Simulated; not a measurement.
For zinc-blende GaAs, PBEsol (plane waves, PAW) gives:

```
Item                              Result
------------------------------  --------
elastic constant C11             110 GPa
elastic constant C44            55.0 GPa
Voigt–Reuss–Hill shear modulus  43.3 GPa
```

Q: What does LC-ωPBE (plane waves, PAW) give for the same quantities?

A: 
- elastic constant C11: 148 GPa (rises by 35 %)
- elastic constant C44: 73.4 GPa (increases by 33 %)
- Voigt–Reuss–Hill shear modulus: 58.1 GPa (rises by 34 %)

For comparison: elastic constant C11 119 GPa (measured, temperature not stated, no zero-point or thermal correction; as tabulated in Bastos et al. (2018), arXiv:1801.07526); elastic constant C44 60 GPa (measured, temperature not stated, no zero-point or thermal correction; as tabulated in Råsander and Moram (2015), arXiv:1505.02379).

Changes are worked out from the printed values.

Unless a cell is named, each level is at its own relaxed cell (PBEsol 22.65, LC-ωPBE 21.64 Å³/atom).

The program's density-functional and Hartree–Fock values are scalar-relativistic unless marked +SOC, with PAW data made under PBE.

The program is a first-principles code.
